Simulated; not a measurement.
# AlNH (quartet): PBE-QIDH, RPA-PBE over a scan of the scale of all distances, 6-31G

Aim: run AlNH (quartet) with these functionals over a scan of the scale of all distances, and hold them against the top wave-function level at the same points.

Computed with an electronic-structure code, Gaussian basis. Level: 6-31G, all electrons in the functionals, frozen cores in the correlation of double hybrids and RPA.

The runs, in order: PBE-QIDH, RPA-PBE, at 0.870; 1.000; 1.103; 1.295; 1.494; 1.730; 2.023; 2.397.

19 further runs of the same task are left out: 3 for a known fault of the program, 11 that didn't finish, 5 set aside as unsound or not needed.

### 1 The geometry

The geometry derives from a PBE0/def2-TZVP stationary point (not a proven minimum). All distances are scaled together.

3 atoms, charge 0, spin multiplicity 4.

Atoms are counted from 1 here; the program's logs count them from 0.

Bond lengths: Al1–N2 1.909 Å, N2–H3 1.029 Å. Angles: Al1–N2–H3 108.4°.

Geometry (Å):

```xyz
3
AlHN
Al    0.0000   -0.0319    0.6899
N     0.0000    0.1209   -1.2129
H     0.0000   -0.8261   -1.6143
```

No dispersion term is added.

The geometry shown and the zero of energy belong to the point 1.000. The yardstick, FCI, and other wave-function levels (R restricted, U unrestricted, valence and pair active spaces) come from earlier runs.

### 2 PBE-QIDH, 0.870

in.yaml reads:

```yaml
crystal:
  periodic: [false, false, false]
  atoms:
    - {symbol: Al, position_ang: [0.000000, -0.027742, 0.600254]}
    - {symbol: N, position_ang: [0.000000, 0.105160, -1.055225]}
    - {symbol: H, position_ang: [0.000000, -0.718728, -1.404414]}
basis:
  gaussian: {orbitals: 6-31G}
magnetization: {spin_polarized: true, initial_magnetization: 3}
hamiltonian: {xc: {name: PBE-QIDH}}
correlation: {electrons: outside_noble_gas}
```

Run with:

```bash
> dft run in.yaml --threads 1 --pin off --events-out ev --progress --plain --max-ram 2393MiB
```

Output:

```text
Functional definition: PBE-QIDH
  name "PBE-QIDH"
  cite "Brémond, Sancho-García, Pérez-Jiménez & Adamo, J. Chem. Phys. 141, 031101 (2014) doi:10.1063/1.4890314"
  cite "Perdew, Burke & Ernzerhof, Phys. Rev. Lett. 77, 3865 (1996) doi:10.1103/PhysRevLett.77.3865"
  parameter a = 3^(-1/3)
  parameter c = 1/3
  exchange = (1 - a)*pbe_x + a*exact_x
  correlation = (1 - c)*pbe_c + c*(mp2_os + mp2_ss)
303 factors; integrals over basis functions are off by at most 3.0e-4 eV
mean field evaluation 1: about -8084.5210 eV, gradient 1.6e1 eV
mean field evaluation 2: about -8084.5230 eV, gradient 1.6e1 eV
mean field evaluation 4: about -8085.9446 eV, gradient 1.5e0 eV
mean field evaluation 8: about -8085.9956 eV, gradient 7.7e-2 eV
mean field evaluation 16: about -8085.9958 eV, gradient 1.8e-5 eV
mean field evaluation 32: about -8085.9967 eV, gradient 1.2e-6 eV
mean field evaluation 64: about -8085.9917 eV, gradient 2.9e-1 eV
mean field -8085.99670144 eV, -297.1548978924 hartree, gradient 1.4e-7 eV, S^2 3.755092; 6 other end points of the search recorded, 0 dependent functions left out
6 core orbitals not correlated: weight in the atoms' cores, before any rotation towards them, 1.000 or more for the frozen orbitals, at most 0.000 for the correlated occupied ones
reference -8085.99671231 eV, -297.1548982918 hartree; 6, 3 occupied and 12, 15 virtual orbitals, 303 factors
second order -2.87965614 eV of doubles, -0.00000000 eV of singles
Total energy: -8086.95659769 eV, -297.1901734289 hartree
```

Wall time 2.7 s (1 thread of Arm Neoverse V2, shared host).

From the report: ⟨S²⟩ of the determinant 3.755 (pure quartet: 3.75).

### 3 PBE-QIDH, 1.000

in.yaml reads:

```yaml
crystal:
  periodic: [false, false, false]
  atoms:
    - {symbol: Al, position_ang: [0.000000, -0.031887, 0.689947]}
    - {symbol: N, position_ang: [0.000000, 0.120874, -1.212902]}
    - {symbol: H, position_ang: [0.000000, -0.826124, -1.614269]}
basis:
  gaussian: {orbitals: 6-31G}
magnetization: {spin_polarized: true, initial_magnetization: 3}
hamiltonian: {xc: {name: PBE-QIDH}}
correlation: {electrons: outside_noble_gas}
```

The command is unchanged.

Output, shortened:

```text
Functional definition: PBE-QIDH
  name "PBE-QIDH"
  cite "Brémond, Sancho-García, Pérez-Jiménez & Adamo, J. Chem. Phys. 141, 031101 (2014) doi:10.1063/1.4890314"
  cite "Perdew, Burke & Ernzerhof, Phys. Rev. Lett. 77, 3865 (1996) doi:10.1103/PhysRevLett.77.3865"
[...]
302 factors; integrals over basis functions are off by at most 2.8e-4 eV
[...]
mean field -8087.43612070 eV, -297.2077955746 hartree, gradient 1.0e-6 eV, S^2 3.768456; 4 other end points of the search recorded, 0 dependent functions left out
6 core orbitals not correlated: weight in the atoms' cores, before any rotation towards them, 1.000 or more for the frozen orbitals, at most 0.000 for the correlated occupied ones
reference -8087.43613119 eV, -297.2077959600 hartree; 6, 3 occupied and 12, 15 virtual orbitals, 302 factors
second order -3.10783680 eV of doubles, -0.00000000 eV of singles
Total energy: -8088.47207679 eV, -297.2458662586 hartree
```

Run time: 1.4 s. Hardware: 1 thread of Arm Neoverse V2, shared host.

From the report: ⟨S²⟩ of the determinant 3.768 (pure quartet: 3.75).

### 4 PBE-QIDH, 1.103

in.yaml reads:

```yaml
crystal:
  periodic: [false, false, false]
  atoms:
    - {symbol: Al, position_ang: [0.000000, -0.035171, 0.761012]}
    - {symbol: N, position_ang: [0.000000, 0.133324, -1.337831]}
    - {symbol: H, position_ang: [0.000000, -0.911215, -1.780538]}
basis:
  gaussian: {orbitals: 6-31G}
magnetization: {spin_polarized: true, initial_magnetization: 3}
hamiltonian: {xc: {name: PBE-QIDH}}
correlation: {electrons: outside_noble_gas}
```

Launched as before.

Output, shortened:

```text
Functional definition: PBE-QIDH
  name "PBE-QIDH"
  cite "Brémond, Sancho-García, Pérez-Jiménez & Adamo, J. Chem. Phys. 141, 031101 (2014) doi:10.1063/1.4890314"
  cite "Perdew, Burke & Ernzerhof, Phys. Rev. Lett. 77, 3865 (1996) doi:10.1103/PhysRevLett.77.3865"
[...]
302 factors; integrals over basis functions are off by at most 2.6e-4 eV
[...]
mean field -8087.32657935 eV, -297.2037700042 hartree, gradient 5.2e-6 eV, S^2 3.793025; 2 other end points of the search recorded, 0 dependent functions left out
6 core orbitals not correlated: weight in the atoms' cores, before any rotation towards them, 1.000 or more for the frozen orbitals, at most 0.000 for the correlated occupied ones
reference -8087.32658944 eV, -297.2037703752 hartree; 6, 3 occupied and 12, 15 virtual orbitals, 302 factors
second order -3.08062472 eV of doubles, -0.00000000 eV of singles
Total energy: -8088.35346435 eV, -297.2415073320 hartree
```

Wall time 1.5 s (1 thread of Arm Neoverse V2, shared host).

From the report: ⟨S²⟩ of the determinant 3.793 (pure quartet: 3.75).

From 1.000: +11.4 kJ/mol.

### 5 PBE-QIDH, 1.295

in.yaml reads:

```yaml
crystal:
  periodic: [false, false, false]
  atoms:
    - {symbol: Al, position_ang: [0.000000, -0.041294, 0.893482]}
    - {symbol: N, position_ang: [0.000000, 0.156532, -1.570708]}
    - {symbol: H, position_ang: [0.000000, -1.069831, -2.090478]}
basis:
  gaussian: {orbitals: 6-31G}
magnetization: {spin_polarized: true, initial_magnetization: 3}
hamiltonian: {xc: {name: PBE-QIDH}}
correlation: {electrons: outside_noble_gas}
```

Launched as before.

Output, shortened:

```text
Functional definition: PBE-QIDH
  name "PBE-QIDH"
  cite "Brémond, Sancho-García, Pérez-Jiménez & Adamo, J. Chem. Phys. 141, 031101 (2014) doi:10.1063/1.4890314"
  cite "Perdew, Burke & Ernzerhof, Phys. Rev. Lett. 77, 3865 (1996) doi:10.1103/PhysRevLett.77.3865"
[...]
302 factors; integrals over basis functions are off by at most 2.7e-4 eV
[...]
mean field -8086.49899023 eV, -297.1733566651 hartree, gradient 3.2e-9 eV, S^2 3.819076; 4 other end points of the search recorded, 0 dependent functions left out
6 core orbitals not correlated: weight in the atoms' cores, before any rotation towards them, 1.000 or more for the frozen orbitals, at most 0.000 for the correlated occupied ones
reference -8086.49900009 eV, -297.1733570275 hartree; 6, 3 occupied and 12, 15 virtual orbitals, 302 factors
second order -2.80261900 eV of doubles, -0.00000000 eV of singles
Total energy: -8087.43320643 eV, -297.2076884771 hartree
```

It took 2.6 s on 1 thread of Arm Neoverse V2, shared host.

From the report: ⟨S²⟩ of the determinant 3.819 (pure quartet: 3.75).

From 1.000: +100.2 kJ/mol.

### 6 PBE-QIDH, 1.494

in.yaml reads:

```yaml
crystal:
  periodic: [false, false, false]
  atoms:
    - {symbol: Al, position_ang: [0.000000, -0.047639, 1.030781]}
    - {symbol: N, position_ang: [0.000000, 0.180586, -1.812075]}
    - {symbol: H, position_ang: [0.000000, -1.234229, -2.411718]}
basis:
  gaussian: {orbitals: 6-31G}
magnetization: {spin_polarized: true, initial_magnetization: 3}
hamiltonian: {xc: {name: PBE-QIDH}}
correlation: {electrons: outside_noble_gas}
```

Same command.

Output, shortened:

```text
Functional definition: PBE-QIDH
  name "PBE-QIDH"
  cite "Brémond, Sancho-García, Pérez-Jiménez & Adamo, J. Chem. Phys. 141, 031101 (2014) doi:10.1063/1.4890314"
  cite "Perdew, Burke & Ernzerhof, Phys. Rev. Lett. 77, 3865 (1996) doi:10.1103/PhysRevLett.77.3865"
[...]
302 factors; integrals over basis functions are off by at most 2.6e-4 eV
[...]
mean field -8085.67037148 eV, -297.1429054877 hartree, gradient 7.8e-10 eV, S^2 4.051882; 7 other end points of the search recorded, 0 dependent functions left out
6 core orbitals not correlated: weight in the atoms' cores, before any rotation towards them, 1.000 or more for the frozen orbitals, at most 0.000 for the correlated occupied ones
reference -8085.67038174 eV, -297.1429058647 hartree; 6, 3 occupied and 12, 15 virtual orbitals, 302 factors
second order -2.30460065 eV of doubles, -0.00000000 eV of singles
Total energy: -8086.43858195 eV, -297.1711367019 hartree
```

It took 6 s on 1 thread of Arm Neoverse V2, shared host.

From the report: ⟨S²⟩ of the determinant 4.052 (pure quartet: 3.75).

From 1.000: +196.2 kJ/mol.

### 7 PBE-QIDH, 1.730

in.yaml reads:

```yaml
crystal:
  periodic: [false, false, false]
  atoms:
    - {symbol: Al, position_ang: [0.000000, -0.055165, 1.193609]}
    - {symbol: N, position_ang: [0.000000, 0.209112, -2.098320]}
    - {symbol: H, position_ang: [0.000000, -1.429195, -2.792685]}
basis:
  gaussian: {orbitals: 6-31G}
magnetization: {spin_polarized: true, initial_magnetization: 3}
hamiltonian: {xc: {name: PBE-QIDH}}
correlation: {electrons: outside_noble_gas}
```

Same command.

Output, shortened:

```text
Functional definition: PBE-QIDH
  name "PBE-QIDH"
  cite "Brémond, Sancho-García, Pérez-Jiménez & Adamo, J. Chem. Phys. 141, 031101 (2014) doi:10.1063/1.4890314"
  cite "Perdew, Burke & Ernzerhof, Phys. Rev. Lett. 77, 3865 (1996) doi:10.1103/PhysRevLett.77.3865"
[...]
302 factors; integrals over basis functions are off by at most 2.5e-4 eV
[...]
mean field -8085.17338143 eV, -297.1246414401 hartree, gradient 2.5e-10 eV, S^2 4.400598; 8 other end points of the search recorded, 0 dependent functions left out
6 core orbitals not correlated: weight in the atoms' cores, before any rotation towards them, 1.000 or more for the frozen orbitals, at most 0.000 for the correlated occupied ones
reference -8085.17339218 eV, -297.1246418351 hartree; 6, 3 occupied and 12, 15 virtual orbitals, 302 factors
second order -1.73764622 eV of doubles, -0.00000000 eV of singles
Total energy: -8085.75260758 eV, -297.1459276087 hartree
```

Wall time 8 s (1 thread of Arm Neoverse V2, shared host).

From the report: ⟨S²⟩ of the determinant 4.401 (pure quartet: 3.75). The determinant is far from a pure spin state, so its energy mixes those of several spin states (harmless only where they are near-degenerate, as at dissociation).

From 1.000: +262.4 kJ/mol.

### 8 PBE-QIDH, 2.023

in.yaml reads:

```yaml
crystal:
  periodic: [false, false, false]
  atoms:
    - {symbol: Al, position_ang: [0.000000, -0.064508, 1.395763]}
    - {symbol: N, position_ang: [0.000000, 0.244528, -2.453700]}
    - {symbol: H, position_ang: [0.000000, -1.671249, -3.265666]}
basis:
  gaussian: {orbitals: 6-31G}
magnetization: {spin_polarized: true, initial_magnetization: 3}
hamiltonian: {xc: {name: PBE-QIDH}}
correlation: {electrons: outside_noble_gas}
```

The command is unchanged.

Output, shortened:

```text
Functional definition: PBE-QIDH
  name "PBE-QIDH"
  cite "Brémond, Sancho-García, Pérez-Jiménez & Adamo, J. Chem. Phys. 141, 031101 (2014) doi:10.1063/1.4890314"
  cite "Perdew, Burke & Ernzerhof, Phys. Rev. Lett. 77, 3865 (1996) doi:10.1103/PhysRevLett.77.3865"
[...]
302 factors; integrals over basis functions are off by at most 2.2e-4 eV
[...]
mean field -8084.94478212 eV, -297.1162405706 hartree, gradient 6.4e-11 eV, S^2 4.612980; 11 other end points of the search recorded, 0 dependent functions left out
6 core orbitals not correlated: weight in the atoms' cores, before any rotation towards them, 1.000 or more for the frozen orbitals, at most 0.000 for the correlated occupied ones
reference -8084.94479346 eV, -297.1162409873 hartree; 6, 3 occupied and 12, 15 virtual orbitals, 302 factors
second order -1.48463301 eV of doubles, -0.00000000 eV of singles
Total energy: -8085.43967113 eV, -297.1344274062 hartree
```

It took 8 s on 1 thread of Arm Neoverse V2, shared host.

From the report: ⟨S²⟩ of the determinant 4.613 (pure quartet: 3.75). The determinant is far from a pure spin state, so its energy mixes those of several spin states (harmless only where they are near-degenerate, as at dissociation).

From 1.000: +292.6 kJ/mol.

### 9 PBE-QIDH, 2.397

in.yaml reads:

```yaml
crystal:
  periodic: [false, false, false]
  atoms:
    - {symbol: Al, position_ang: [0.000000, -0.076433, 1.653803]}
    - {symbol: N, position_ang: [0.000000, 0.289735, -2.907326]}
    - {symbol: H, position_ang: [0.000000, -1.980219, -3.869402]}
basis:
  gaussian: {orbitals: 6-31G}
magnetization: {spin_polarized: true, initial_magnetization: 3}
hamiltonian: {xc: {name: PBE-QIDH}}
correlation: {electrons: outside_noble_gas}
```

The command is unchanged.

Output, shortened:

```text
Functional definition: PBE-QIDH
  name "PBE-QIDH"
  cite "Brémond, Sancho-García, Pérez-Jiménez & Adamo, J. Chem. Phys. 141, 031101 (2014) doi:10.1063/1.4890314"
  cite "Perdew, Burke & Ernzerhof, Phys. Rev. Lett. 77, 3865 (1996) doi:10.1103/PhysRevLett.77.3865"
[...]
304 factors; integrals over basis functions are off by at most 3.1e-4 eV
[...]
mean field -8084.84737400 eV, -297.1126608881 hartree, gradient 1.4e-10 eV, S^2 4.710499; 10 other end points of the search recorded, 0 dependent functions left out
6 core orbitals not correlated: weight in the atoms' cores, before any rotation towards them, 1.000 or more for the frozen orbitals, at most 0.000 for the correlated occupied ones
reference -8084.84738624 eV, -297.1126613380 hartree; 6, 3 occupied and 12, 15 virtual orbitals, 304 factors
second order -1.39605016 eV of doubles, -0.00000000 eV of singles
Total energy: -8085.31273629 eV, -297.1297626369 hartree
```

Run time: 14 s. Hardware: 1 thread of Arm Neoverse V2, shared host.

From the report: ⟨S²⟩ of the determinant 4.710 (pure quartet: 3.75). The determinant is far from a pure spin state, so its energy mixes those of several spin states (harmless only where they are near-degenerate, as at dissociation).

From 1.000: +304.8 kJ/mol.

(Part 1 of 2 ends here.)
